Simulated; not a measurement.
**AlH3 (triplet): correlated methods under varied settings at distance Al1–H3 = 1.655 Å**

Aim: run AlH3 (triplet) at one geometry under a spread of methods and options, and see what each costs and gives.

Computed with an electronic-structure code, Gaussian basis. Level: the settings change from run to run.

14 further runs of the same task are left out: 1 for a mislabelled method, 8 that didn't finish, 5 set aside as unsound or not needed.

## Step 1: The system

The geometry derives from a PBE0/def2-TZVP stationary point (not a proven minimum). One bond is set to the value named and the two fragments are kept rigid.

4 atoms, charge 0, spin multiplicity 3.

Atoms are counted from 1 here; the program's logs count them from 0.

Bond lengths: Al1–H2 1.590 Å, Al1–H3 1.655 Å, Al1–H4 1.843 Å, H3–H4 0.819 Å. Angles: H2–Al1–H3 101.8°, H2–Al1–H4 101.8°, H3–Al1–H4 26.4°, Al1–H3–H4 89.7°, Al1–H4–H3 63.9°.

## Step 2: NEVPT2(4,4)/cc-pVDZ

Input file in.yaml:

```yaml
crystal:
  periodic: [false, false, false]
  atoms:
    - {symbol: Al, position_ang: [0.001441, 0.073097, -0.089631]}
    - {symbol: H, position_ang: [0.001441, -1.373725, -0.747980]}
    - {symbol: H, position_ang: [0.379204, -0.271920, 1.484308]}
    - {symbol: H, position_ang: [-0.419209, -0.311089, 1.662993]}
basis:
  gaussian: {orbitals: cc-pVDZ}
magnetization: {spin_polarized: false, initial_magnetization: 2}
correlation: {method: sc_nevpt2, electrons: outside_noble_gas, active_space: {window: {electrons: 4, orbitals: 4}, states: [{multiplicity: 3, weights: [0.5, 1, 1, 1]}]}}
```

On the command line:

```console
> dft run in.yaml --threads 1 --pin off --events-out ev --progress --plain --max-ram 2393MiB
```

The program printed:

```text
Functional definition: HF
  name "HF"
  cite "Fock, Z. Phys. 61, 126 (1930) doi:10.1007/BF01340294"
  parent pbe
  exchange = exact_x
  correlation = 0
610 factors; integrals over basis functions are off by at most 2.0e-7 eV
mean field evaluation 1: about -6625.9132 eV, gradient 8.8e0 eV
mean field evaluation 2: about -6625.9159 eV, gradient 8.8e0 eV
mean field evaluation 4: about -6626.8401 eV, gradient 6.7e-1 eV
mean field evaluation 8: about -6626.8507 eV, gradient 2.0e-3 eV
mean field -6626.85069395 eV, -243.5322711618 hartree, gradient 3.8e-6 eV, S^2 2.000000; 0 other end points of the search recorded, 0 dependent functions left out
reference -6626.85069395 eV, -243.5322711618 hartree; 9, 7 occupied and 24, 26 virtual orbitals, 610 factors
state -6626.57303274 eV, -243.5220673007 hartree
state -6623.29520486 eV, -243.4016093477 hartree
state -6621.55829534 eV, -243.3377791005 hartree
state -6621.05662525 eV, -243.3193430646 hartree
state -6626.57303274 eV, -243.5220673007 hartree; corrected -6628.63789790 eV, -243.5979496956 hartree
state -6623.29520486 eV, -243.4016093477 hartree; corrected -6625.23440029 eV, -243.4728734654 hartree
state -6621.55829534 eV, -243.3377791005 hartree; corrected -6623.55360733 eV, -243.4111054636 hartree
state -6621.05662525 eV, -243.3193430646 hartree; corrected -6623.34732222 eV, -243.4035246256 hartree
Total energy: -6624.70122251 eV, -243.4532795435 hartree
```

Run time: 0.36 s. Hardware: 1 thread of Arm Neoverse V2, shared host.

From the report: 36 determinants; active occupations (of the averaged states) 1.68, 1.01, 0.72, 0.58.

## Step 3: NEVPT4(SD)(4,3)/STO-3G

Input file in.yaml:

```yaml
crystal:
  periodic: [false, false, false]
  atoms:
    - {symbol: Al, position_ang: [0.001441, 0.073097, -0.089631]}
    - {symbol: H, position_ang: [0.001441, -1.373725, -0.747980]}
    - {symbol: H, position_ang: [0.379204, -0.271920, 1.484308]}
    - {symbol: H, position_ang: [-0.419209, -0.311089, 1.662993]}
basis:
  gaussian: {orbitals: STO-3G}
magnetization: {spin_polarized: false, initial_magnetization: 2}
correlation: {method: fic_nevpt4_sd, electrons: outside_noble_gas, active_space: {window: {electrons: 4, orbitals: 3}}}
```

The command is unchanged.

The program printed:

```text
Functional definition: HF
  name "HF"
  cite "Fock, Z. Phys. 61, 126 (1930) doi:10.1007/BF01340294"
  parent pbe
  exchange = exact_x
  correlation = 0
129 factors; integrals over basis functions are off by at most 5.6e-5 eV
mean field evaluation 1: about -6543.2290 eV, gradient 6.1e0 eV
mean field evaluation 2: about -6543.2453 eV, gradient 6.1e0 eV
mean field evaluation 4: about -6544.0667 eV, gradient 7.0e-1 eV
mean field evaluation 8: about -6544.0757 eV, gradient 1.0e-3 eV
mean field -6544.07574895 eV, -240.4903480401 hartree, gradient 1.3e-6 eV, S^2 2.000000; 0 other end points of the search recorded, 0 dependent functions left out
reference -6544.07574895 eV, -240.4903480401 hartree; 9, 7 occupied and 3, 5 virtual orbitals, 129 factors
state -6544.07574895 eV, -240.4903480401 hartree
state -6544.07574895 eV, -240.4903480401 hartree; corrected -6545.23835785 eV, -240.5330731293 hartree
WARN: 1 active orbitals are nearly empty or full. The corrections depend on them more than the energy does, and are more stable in an active space without them
Total energy: -6545.23835785 eV, -240.5330731293 hartree
```

Run time: 0.12 s. Hardware: 1 thread of Arm Neoverse V2, shared host.

From the report: 9 determinants; active occupations 2.00, 1.00, 1.00. The report marks this result as in doubt.

## Step 4: CASSCF(2,5)/def2-mTZVP

Changes to in.yaml since step 3:

```diff
@@ -8,4 +8,5 @@
 basis:
-  gaussian: {orbitals: STO-3G}
+  gaussian: {orbitals: def2-mTZVP}
 magnetization: {spin_polarized: false, initial_magnetization: 2}
-correlation: {method: fic_nevpt4_sd, electrons: outside_noble_gas, active_space: {window: {electrons: 4, orbitals: 3}}}
+correlation: {active_space: {window: {electrons: 2, orbitals: 5}, states: [{multiplicity: 3, weights: [0.5, 0.5, 1]}], root: 0}}
+output: {forces: true}
```

The command is unchanged.

The program printed:

```text
Functional definition: HF
  name "HF"
  cite "Fock, Z. Phys. 61, 126 (1930) doi:10.1007/BF01340294"
  parent pbe
  exchange = exact_x
  correlation = 0
520 factors; integrals over basis functions are off by at most 2.1e-7 eV
mean field evaluation 1: about -6625.7453 eV, gradient 9.0e0 eV
mean field evaluation 2: about -6625.7464 eV, gradient 9.0e0 eV
mean field evaluation 4: about -6626.6653 eV, gradient 7.3e-1 eV
mean field evaluation 8: about -6626.6765 eV, gradient 2.6e-3 eV
mean field -6626.67650569 eV, -243.5258698616 hartree, gradient 6.6e-6 eV, S^2 2.000000; 0 other end points of the search recorded, 0 dependent functions left out
reference -6626.67650569 eV, -243.5258698616 hartree; 9, 7 occupied and 22, 24 virtual orbitals, 520 factors
state -6626.67516935 eV, -243.5258207519 hartree
state -6623.35294303 eV, -243.4037311866 hartree
state -6622.26605638 eV, -243.3637888387 hartree
the calculation of the forces begins
Total energy: -6626.67516935 eV, -243.5258207519 hartree
Atom 0 at     0.001441     0.073097    -0.089631 Å, force    -0.393937     0.074294    -1.392137 eV/Å
Atom 1 at     0.001441    -1.373725    -0.747980 Å, force    -0.018770     0.207263     0.095987 eV/Å
Atom 2 at     0.379204    -0.271920     1.484308 Å, force     0.117433    -0.307156     1.578030 eV/Å
Atom 3 at    -0.419209    -0.311089     1.662993 Å, force     0.295274     0.025599    -0.281880 eV/Å
Dipole moment:     0.022970     0.184097     0.237990 e Å
```

Wall time 0.54 s (1 thread of Arm Neoverse V2, shared host).

From the report: 25 determinants; active occupations (of the averaged states) 0.97, 0.47, 0.28, 0.28, 0.00.

## Step 5: CCSD(T) on UHF/cc-pVDZ

Input file in.yaml:

```yaml
crystal:
  periodic: [false, false, false]
  atoms:
    - {symbol: Al, position_ang: [0.001441, 0.073097, -0.089631]}
    - {symbol: H, position_ang: [0.001441, -1.373725, -0.747980]}
    - {symbol: H, position_ang: [0.379204, -0.271920, 1.484308]}
    - {symbol: H, position_ang: [-0.419209, -0.311089, 1.662993]}
basis:
  gaussian: {orbitals: cc-pVDZ}
magnetization: {spin_polarized: true, initial_magnetization: 2}
correlation: {method: ccsd_t, electrons: valence}
accuracy: high
```

Same command.

The program printed:

```text
Functional definition: HF
  name "HF"
  cite "Fock, Z. Phys. 61, 126 (1930) doi:10.1007/BF01340294"
  parent pbe
  exchange = exact_x
  correlation = 0
691 factors; integrals over basis functions are off by at most 3.8e-9 eV
mean field evaluation 1: about -6625.8951 eV, gradient 7.4e0 eV
mean field evaluation 2: about -6625.8988 eV, gradient 7.4e0 eV
mean field evaluation 4: about -6626.8441 eV, gradient 8.8e-1 eV
mean field evaluation 8: about -6626.8796 eV, gradient 6.2e-3 eV
mean field evaluation 16: about -6626.8386 eV, gradient 8.8e-1 eV
mean field evaluation 32: about -6623.5502 eV, gradient 2.4e-3 eV
mean field -6626.87958939 eV, -243.5333330499 hartree, gradient 9.2e-8 eV, S^2 2.003565; 1 other end points of the search recorded, 0 dependent functions left out
determinant -6626.87958939 eV, -243.5333330499 hartree, with singles and doubles -6629.36387159 eV, -243.6246287368 hartree
determinant -6623.55022197 eV, -243.4109810538 hartree, with singles and doubles -6625.99717615 eV, -243.5009049612 hartree
5 core orbitals not correlated: weight in the atoms' cores, before any rotation towards them, 1.000 or more for the frozen orbitals, at most 0.000 for the correlated occupied ones
reference -6626.87958939 eV, -243.5333330499 hartree; 4, 2 occupied and 24, 26 virtual orbitals, 691 factors
second order -1.88840199 eV of doubles, -0.00000000 eV of singles
cycle   1  -2.48439701 eV  change   -1.1e-4 eV  update   3.5e-4
cycle   2  -2.48449390 eV  change   -9.7e-5 eV  update   2.2e-4
cycle   3  -2.48449888 eV  change   -5.0e-6 eV  update   8.4e-5
cycle   4  -2.48447372 eV  change    2.5e-5 eV  update   3.7e-5
cycle   5  -2.48449433 eV  change   -2.1e-5 eV  update   1.0e-5
cycle   6  -2.48450556 eV  change   -1.1e-5 eV  update   2.5e-6
cycle   7  -2.48450776 eV  change   -2.2e-6 eV  update   8.5e-7
cycle   8  -2.48450723 eV  change    5.3e-7 eV  update   3.1e-7
cycle   9  -2.48450716 eV  change    7.3e-8 eV  update   7.4e-8
cycle  10  -2.48450718 eV  change   -2.1e-8 eV  update   3.3e-8
cycle  11  -2.48450719 eV  change   -9.6e-9 eV  update   1.9e-8
cycle  12  -2.48450712 eV  change    7.3e-8 eV  update   5.9e-8
cycle  13  -2.48450707 eV  change    4.7e-8 eV  update   2.2e-8
cycle  14  -2.48450707 eV  change    1.1e-9 eV  update   4.9e-9
cycle  15  -2.48450707 eV  change   4.6e-10 eV  update   1.8e-9
cycle  16  -2.48450707 eV  change  -1.3e-10 eV  update  6.0e-10
perturbative correction -0.04278236 eV, -0.0015722226 hartree
Total energy: -6629.40687882 eV, -243.6262092232 hartree
```

It took 0.69 s on 1 thread of Arm Neoverse V2, shared host.

From the report: ⟨S²⟩ of the determinant 2.004 (pure triplet: 2.00); correlation -2.5273 eV; T1 0.016; largest double amplitude 0.04.

## Step 6: CCSDT on UHF/cc-pVDZ

Changes to in.yaml since step 5:

```diff
@@ -10,3 +10,3 @@
 magnetization: {spin_polarized: true, initial_magnetization: 2}
-correlation: {method: ccsd_t, electrons: valence}
-accuracy: high
+correlation: {method: ccsdt, electrons: valence, diis_vectors: 12}
+scf: {omitted_lower_state_checks: [cluster_reference]}
```

The command is unchanged.

The program printed:

```text
Functional definition: HF
  name "HF"
  cite "Fock, Z. Phys. 61, 126 (1930) doi:10.1007/BF01340294"
  parent pbe
  exchange = exact_x
  correlation = 0
these checks for a lower state are left out or cut short: cluster_reference
610 factors; integrals over basis functions are off by at most 2.0e-7 eV
mean field evaluation 1: about -6625.8955 eV, gradient 7.4e0 eV
mean field evaluation 2: about -6625.8989 eV, gradient 7.4e0 eV
mean field evaluation 4: about -6626.8445 eV, gradient 8.8e-1 eV
mean field evaluation 8: about -6626.8796 eV, gradient 5.2e-3 eV
mean field -6626.87958937 eV, -243.5333330491 hartree, gradient 9.1e-6 eV, S^2 2.003565; 0 other end points of the search recorded, 0 dependent functions left out
5 core orbitals not correlated: weight in the atoms' cores, before any rotation towards them, 1.000 or more for the frozen orbitals, at most 0.000 for the correlated occupied ones
reference -6626.87958937 eV, -243.5333330491 hartree; 4, 2 occupied and 24, 26 virtual orbitals, 610 factors
second order -1.88840202 eV of doubles, -0.00000000 eV of singles
cycle   1  -2.30685129 eV  change   -4.2e-1 eV  update   5.5e-2
cycle   2  -2.52453192 eV  change   -2.2e-1 eV  update   2.5e-2
cycle   3  -2.53901638 eV  change   -1.4e-2 eV  update   8.8e-3
cycle   4  -2.54280011 eV  change   -3.8e-3 eV  update   4.0e-3
cycle   5  -2.54176214 eV  change    1.0e-3 eV  update   1.8e-3
cycle   6  -2.54191626 eV  change   -1.5e-4 eV  update   6.4e-4
cycle   7  -2.54232545 eV  change   -4.1e-4 eV  update   2.4e-4
cycle   8  -2.54234243 eV  change   -1.7e-5 eV  update   9.8e-5
cycle   9  -2.54228477 eV  change    5.8e-5 eV  update   4.1e-5
cycle  10  -2.54229447 eV  change   -9.7e-6 eV  update   1.5e-5
cycle  11  -2.54230260 eV  change   -8.1e-6 eV  update   4.6e-6
cycle  12  -2.54230116 eV  change    1.4e-6 eV  update   1.7e-6
cycle  13  -2.54230085 eV  change    3.1e-7 eV  update   6.6e-7
Total energy: -6629.42189022 eV, -243.6267608820 hartree
Checks for a lower state left out: cluster_reference
```

Wall time 1.3 s (1 thread of Arm Neoverse V2, shared host).

From the report: ⟨S²⟩ of the determinant 2.004 (pure triplet: 2.00); correlation -2.5423 eV; T1 0.017; largest double amplitude 0.04.

(Part 1 of 2 ends here.)
